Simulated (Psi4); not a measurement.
# H2CO (formaldehyde): CCSD(T)/def2-TZVPP

Aim: the vertical ionisation energy of H2CO (formaldehyde) at CCSD(T)/def2-TZVPP, from 2 runs. 

The calculation is run with Psi4 1.11.

1 further run of the same task is left out (set aside as unsound or not needed).

**What was measured.**

NIST CCCBDB quotes, for the gas: vertical ionisation energy 10.88 eV.

The runs below are set against these values where they give the same quantity.

## 1. The system as given

The species is H2CO (4 atoms), meant as a singlet with charge 0. SMILES: `C=O`. Geometry: relaxed at PBE0-D4/def2-TZVP.

Bond lengths: C1–O2 1.195 Å, C1–H3 1.109 Å, C1–H4 1.109 Å. Angles: O2–C1–H3 122.0°, O2–C1–H4 122.0°, H3–C1–H4 116.0°.

## 2. A single-point energy at CCSD(T)/def2-TZVPP

ch2o.xyz

```xyz
4
CH2O
C     -0.002800    -0.002200    -0.003300
O      0.692000     0.544400     0.801300
H     -0.544800     0.559700    -0.790500
H     -0.144300    -1.101900    -0.007500
```

job.py

```python
import psi4

psi4.set_memory(1600000000)
psi4.set_num_threads(1)
psi4.core.set_output_file('ch2o.out', False)

with open('ch2o.xyz') as f:
    atoms = ''.join(f.readlines()[2:])
geom = psi4.geometry('0 1\n' + atoms + 'symmetry c1\nno_reorient\nno_com')

psi4.set_options({
    'basis': 'def2-TZVPP',
    'reference': 'rhf',
    'puream': True,
    'e_convergence': 1e-09,
    'd_convergence': 1e-08,
    'scf_type': 'pk',
    'num_frozen_docc': 2,
})

energy_value, wavefunction = psi4.energy("ccsd(t)", return_wfn=True)
print(f'ccsd(t) energy: {energy_value:.10f} Eh')
```

The run is started by

```console
python job.py
```

ch2o.out:

```text
=> Loading Basis Set <=

    Name: DEF2-TZVPP
    Role: ORBITAL
    Keyword: BASIS

         ---------------------------------------------------------
                                   SCF
                              RHF Reference
                        1 Threads,   1525 MiB Core
         ---------------------------------------------------------

  ==> Geometry <==

    Molecular point group: c1
    Full point group: C1

    Geometry (in Angstrom), charge = 0, multiplicity = 1:

       Center              X                  Y                   Z               Mass
    ------------   -----------------  -----------------  -----------------  -----------------
         C           -0.002800000000    -0.002200000000    -0.003300000000    12.000000000000
         O            0.692000000000     0.544400000000     0.801300000000    15.994914619570
         H           -0.544800000000     0.559700000000    -0.790500000000     1.007825032230
         H           -0.144300000000    -1.101900000000    -0.007500000000     1.007825032230

  Running in c1 symmetry.

  Rotational constants: A =      9.46510  B =      0.72107  C =      0.67003 [cm^-1]
  Rotational constants: A = 283756.54077  B =  21617.28379  C =  20087.00544 [MHz]
  Nuclear repulsion =   31.458073186441517

  Charge       = 0
  Multiplicity = 1
  Electrons    = 16
  Nalpha       = 8
  Nbeta        = 8

  ==> Algorithm <==

  SCF Algorithm Type is PK.
  DIIS enabled.
  MOM disabled.
  Fractional occupation disabled.
  Guess Type is SAD.
  Energy threshold   = 1.00e-09
  Density threshold  = 1.00e-08
  Integral threshold = 1.00e-12

  ==> Primary Basis <==

  Basis Set: DEF2-TZVPP
    Blend: DEF2-TZVPP
    Number of shells: 34
    Number of basis functions: 90
    Number of Cartesian functions: 102
    Spherical Harmonics?: true
    Max angular momentum: 3

  ==> Integral Setup <==

  Using in-core PK algorithm.
   Calculation information:
      Number of atoms:                   4
      Number of AO shells:              34
      Number of primitives:             56
      Number of atomic orbitals:       102
      Number of basis functions:        90

      Integral cutoff                 1.00e-12
      Number of threads:                 1

  Performing in-core PK
  Using 16773120 doubles for integral storage.
  We computed 176592 shell quartets total.
  Whereas there are 177310 unique shell quartets.

  ==> DiskJK: Disk-Based J/K Matrices <==

    J tasked:                  Yes
    K tasked:                  Yes
    wK tasked:                  No
    Memory [MiB]:             1144
    Schwarz Cutoff:          1E-12

  Minimum eigenvalue in the overlap matrix is 7.1724525877E-04.
  Reciprocal condition number of the overlap matrix is 1.1659151190E-04.
    Using symmetric orthogonalization.

  ==> Pre-Iterations <==

  SCF Guess: Superposition of Atomic Densities via on-the-fly atomic UHF (no occupation information).

   -------------------------
    Irrep   Nso     Nmo
   -------------------------
     A         90      90
   -------------------------
    Total      90      90
   -------------------------

  ==> Iterations <==

                        Total Energy        Delta E     RMS |[F,P]|

   @RHF iter SAD:  -113.15866558021769   -1.13159e+02   0.00000e+00
   @RHF iter   1:  -113.85487998204039   -6.96214e-01   4.30152e-03 ADIIS/DIIS
   @RHF iter   2:  -113.88324888240187   -2.83689e-02   3.54657e-03 ADIIS/DIIS
   @RHF iter   3:  -113.91709650926595   -3.38476e-02   2.75119e-04 ADIIS/DIIS
   @RHF iter   4:  -113.91761344449179   -5.16935e-04   6.97304e-05 DIIS
   @RHF iter   5:  -113.91765153141137   -3.80869e-05   2.83424e-05 DIIS
   @RHF iter   6:  -113.91766188237752   -1.03510e-05   1.37156e-05 DIIS
   @RHF iter   7:  -113.91766394357032   -2.06119e-06   2.99630e-06 DIIS
   @RHF iter   8:  -113.91766402528984   -8.17195e-08   2.99914e-07 DIIS
   @RHF iter   9:  -113.91766402607209   -7.82251e-10   5.71152e-08 DIIS
   @RHF iter  10:  -113.91766402609453   -2.24389e-11   1.10869e-08 DIIS
   @RHF iter  11:  -113.91766402609559   -1.06581e-12   1.38725e-09 DIIS
  Energy and wave function converged.

  ==> Post-Iterations <==

    Orbital Energies [Eh]
    ---------------------

    Doubly Occupied:

       1A    -20.574914     2A    -11.339933     3A     -1.412145
       4A     -0.866386     5A     -0.694569     6A     -0.654724
       7A     -0.541381     8A     -0.440912

    Virtual:

       9A      0.111900    10A      0.160782    11A      0.217051
      12A      0.219424    13A      0.311193    14A      0.347648
      15A      0.371683    16A      0.537450    17A      0.581383
      18A      0.621481    19A      0.685585    20A      0.695376
      21A      0.704060    22A      0.769471    23A      0.887517
      24A      0.942868    25A      1.002301    26A      1.029501
      27A      1.176281    28A      1.202741    29A      1.249930
      30A      1.333190    31A      1.414121    32A      1.544886
      33A      1.559824    34A      1.630761    35A      1.692116
      36A      1.741783    37A      1.836533    38A      1.952304
      39A      2.178965    40A      2.271891    41A      2.327624
      42A      2.503779    43A      2.760976    44A      2.899584
      45A      2.925825    46A      2.929248    47A      3.105131
      48A      3.124368    49A      3.154692    50A      3.198755
      51A      3.212881    52A      3.254898    53A      3.265037
      54A      3.312494    55A      3.565400    56A      3.629524
      57A      3.670800    58A      3.736335    59A      3.766362
      60A      3.776230    61A      4.006268    62A      4.080576
      63A      4.149623    64A      4.174615    65A      4.222845
      66A      4.266928    67A      4.482747    68A      4.673474
      69A      4.803480    70A      4.884710    71A      4.930294
      72A      5.048974    73A      5.251260    74A      5.519569
      75A      5.568135    76A      5.628964    77A      5.655597
      78A      5.779200    79A      6.131942    80A      6.261116
      81A      6.596545    82A      6.859200    83A      6.879475
      84A      7.029499    85A      7.256491    86A      7.377153
      87A      7.500409    88A      7.569962    89A     24.589738
      90A     45.165972

    Final Occupation by Irrep:
              A
    DOCC [     8 ]
    NA   [     8 ]
    NB   [     8 ]

  @RHF Final Energy:  -113.91766402609559

   => Energetics <=

    Nuclear Repulsion Energy =             31.4580731864415171
    One-Electron Energy =                -217.7015463385387193
    Two-Electron Energy =                  72.3258091260016158
    Total Energy =                       -113.9176640260955935

Computation Completed

Properties will be evaluated at   0.000000,   0.000000,   0.000000 [a0]

Properties computed using the SCF density matrix

 Multipole Moments:

 ------------------------------------------------------------------------------------
     Multipole            Electronic (a.u.)      Nuclear  (a.u.)        Total (a.u.)
 ------------------------------------------------------------------------------------

 L = 1.  Multiply by 2.5417464519 to convert [e a0] to [Debye]
 Dipole X            :         -9.7587255            9.1275662           -0.6311593
 Dipole Y            :         -7.6770698            7.1805813           -0.4964885
 Dipole Z            :        -11.2993757           10.5684823           -0.7308933
 Magnitude           :                                                    1.0858490

 ------------------------------------------------------------------------------------

	total time  =          2 seconds =       0.03 minutes
 MINTS: Wrapper to libmints.

   Calculation information:
      Number of threads:                 1
      Number of atoms:                   4
      Number of AO shells:              34
      Number of SO shells:              34
      Number of primitives:             56
      Number of atomic orbitals:       102
      Number of basis functions:        90

      Number of irreps:                  1
      Integral cutoff                 1.00e-12
      Number of functions per irrep: [  90 ]

 OEINTS: Overlap, kinetic, potential, dipole, and quadrupole integrals
         stored in file 35.

      Computing two-electron integrals...done
      Computed 8145568 non-zero two-electron integrals.
        Stored in file 33.

	Wfn Parameters:
	--------------------
	Wavefunction         = CCSD_T
	Number of irreps     = 1
	Number of MOs        = 90
	Number of active MOs = 88
	AO-Basis             = NONE
	Semicanonical        = false
	Reference            = RHF
	Print Level          = 1

	IRREP	# MOs	# FZDC	# DOCC	# SOCC	# VIRT	# FZVR
	-----	-----	------	------	------	------	------
	 A	   90	    2	    6	    0	    82	    0
	Transforming integrals...
	IWL integrals will be deleted.
	(OO|OO)...
	Presorting SO-basis two-electron integrals.
	Sorting File: SO Ints (nn|nn) nbuckets = 1
	Constructing frozen core operators
	Starting first half-transformation.
	Sorting half-transformed integrals.
	First half integral transformation complete.
	Starting second half-transformation.
	Two-electron integral transformation complete.
	(OO|OV)...
	Starting second half-transformation.
	Two-electron integral transformation complete.
	(OO|VV)...
	Starting second half-transformation.
	Two-electron integral transformation complete.
	(OV|OO)...
	Starting first half-transformation.
	Sorting half-transformed integrals.
	First half integral transformation complete.
	Starting second half-transformation.
	Two-electron integral transformation complete.
	(OV|OV)...
	Starting second half-transformation.
	Two-electron integral transformation complete.
	(OV|VV)...
	Starting second half-transformation.
	Two-electron integral transformation complete.
	(VV|OO)...
	Starting first half-transformation.
	Sorting half-transformed integrals.
	First half integral transformation complete.
	Starting second half-transformation.
	Two-electron integral transformation complete.
	(VV|OV)...
	Starting second half-transformation.
	Two-electron integral transformation complete.
	(VV|VV)...
	Starting second half-transformation.
	Two-electron integral transformation complete.
	Frozen core energy     =   -105.04967364074824

	Size of irrep 0 of <ab|cd> integrals:     45.212 (MW) /    361.697 (MB)
	Total:                                    45.212 (MW) /    361.697 (MB)

	Size of irrep 0 of <ia|bc> integrals:      3.308 (MW) /     26.466 (MB)
	Total:                                     3.308 (MW) /     26.466 (MB)

	Size of irrep 0 of tijab amplitudes:       0.242 (MW) /      1.937 (MB)
	Total:                                     0.242 (MW) /      1.937 (MB)

	Nuclear Rep. energy          =     31.45807318644152
	SCF energy                   =   -113.91766402609559
	One-electron energy          =    -71.43189467826248
	Two-electron energy          =     31.10583110647359
	Reference energy             =   -113.91766402609562

	total time  =          7 seconds =       0.12 minutes
            **************************
            *                        *
            *        CCENERGY        *
            *                        *
            **************************

    Nuclear Rep. energy (wfn)     =   31.458073186441517
    SCF energy          (wfn)     = -113.917664026095593
    Reference energy    (file100) = -113.917664026095622

    Input parameters:
    -----------------
    Wave function   =     CCSD_T
    Reference wfn   =     RHF
    Brueckner       =     No
    Memory (Mbytes) =     1600.0
    Maxiter         =     50
    R_Convergence   =     1.0e-07
    E_Convergence   =     1.0e-09
    Restart         =     Yes
    DIIS            =     Yes
    AO Basis        =     NONE
    ABCD            =     NEW
    Cache Level     =     2
    Cache Type      =     LOW
    Print Level     =     1
    Num. of threads =     1
    # Amps to Print =     10
    Print MP2 Amps? =     No
    Analyze T2 Amps =     No
    Print Pair Ener =     No
    Local CC        =     No
    SCS-MP2         =     False
    SCSN-MP2        =     False
    SCS-CCSD        =     False

MP2 correlation energy -0.3928957515978821
                Solving CC Amplitude Equations
                ------------------------------
  Iter             Energy              RMS        T1Diag      D1Diag    New D1Diag    D2Diag
  ----     ---------------------    ---------   ----------  ----------  ----------   --------
     0        -0.392895751597882    0.000e+00    0.000000    0.000000    0.000000    0.160105
     1        -0.389684656175324    6.080e-02    0.012681    0.033303    0.033303    0.157613
     2        -0.400549696189306    2.399e-02    0.012078    0.033146    0.033146    0.169707
     3        -0.403763038616453    1.056e-02    0.014652    0.041025    0.041025    0.176474
     4        -0.403471461822820    2.707e-03    0.015026    0.042716    0.042716    0.178081
     5        -0.403556035606616    1.207e-03    0.015269    0.043758    0.043758    0.179081
     6        -0.403572565634415    3.165e-04    0.015320    0.044045    0.044045    0.179213
     7        -0.403563572465873    1.151e-04    0.015324    0.044105    0.044105    0.179207
     8        -0.403563520896232    3.714e-05    0.015328    0.044136    0.044136    0.179209
     9        -0.403563650014526    9.817e-06    0.015328    0.044142    0.044142    0.179207
    10        -0.403563118231137    3.285e-06    0.015328    0.044142    0.044142    0.179206
    11        -0.403563297232778    1.278e-06    0.015328    0.044142    0.044142    0.179207
    12        -0.403563238221552    3.834e-07    0.015328    0.044142    0.044142    0.179207
    13        -0.403563254021914    1.713e-07    0.015328    0.044142    0.044142    0.179207
    14        -0.403563256310253    3.766e-08    0.015328    0.044142    0.044142    0.179207
    15        -0.403563255791606    1.372e-08    0.015328    0.044142    0.044142    0.179207
    16        -0.403563256053520    4.335e-09    0.015328    0.044142    0.044142    0.179207

    Iterations converged.

    Largest TIA Amplitudes:
              4   0         0.0312053746
              4   5         0.0238267775
              5   3        -0.0127844945
              2   9         0.0104852117
              4  10        -0.0095216007
              4  26         0.0088124739
              5   6         0.0086777175
              4  19         0.0083968453
              2   3         0.0080950169
              5   9        -0.0077988437

    Largest TIjAb Amplitudes:
      4   4   0   0        -0.0986946990
      4   4   0  10        -0.0379812992
      4   4  10   0        -0.0379812992
      4   4   0   5        -0.0363197070
      4   4   5   0        -0.0363197070
      1   1   0   0        -0.0262972453
      4   4  10  10        -0.0240648674
      4   4   5   5        -0.0238545570
      3   4  11   0        -0.0234645525
      4   3   0  11        -0.0234645525

    SCF energy       (wfn)                    = -113.917664026095593
    Reference energy (file100)                = -113.917664026095622

    Opposite-spin MP2 correlation energy      =   -0.298883155028466
    Same-spin MP2 correlation energy          =   -0.094012596569416
    Singles MP2 correlation energy            =   -0.000000000000000
    MP2 correlation energy                    =   -0.392895751597882
      * MP2 total energy                      = -114.310559777693499

    Opposite-spin CCSD correlation energy     =   -0.321078297431196
    Same-spin CCSD correlation energy         =   -0.082484958622325
    Singles CCSD correlation energy           =    0.000000000000000
    CCSD correlation energy                   =   -0.403563256053520
      * CCSD total energy                     = -114.321227282149138

            **************************
            *                        *
            *        CCTRIPLES       *
            *                        *
            **************************

    Wave function   =    CCSD_T
    Reference wfn   =      RHF

    Nuclear Rep. energy (wfn)                =   31.458073186441517
    SCF energy          (wfn)                = -113.917664026095593
    Reference energy    (file100)            = -113.917664026095622
    CCSD energy         (file100)            =   -0.403563256053520
    Total CCSD energy   (file100)            = -114.321227282149138

    Number of ijk index combinations:               56
    Approx. words needed per explicit thread:         2205472
    Number of threads for explicit ijk threading:    1

    MKL num_threads set to 1 for explicit threading.

    (T) energy                                =   -0.016214512827605
      * CCSD(T) total energy                  = -114.337441794976741
```

Standard output:

```text
ccsd(t) energy: -114.3374417950 Eh
```

Wall time 25 s (1 thread of Intel Xeon Platinum 8259CL at 2.50GHz (Skylake/Cascade Lake), shared host); peak memory 0.92 GiB.

(Continued in part 2 of 2.)
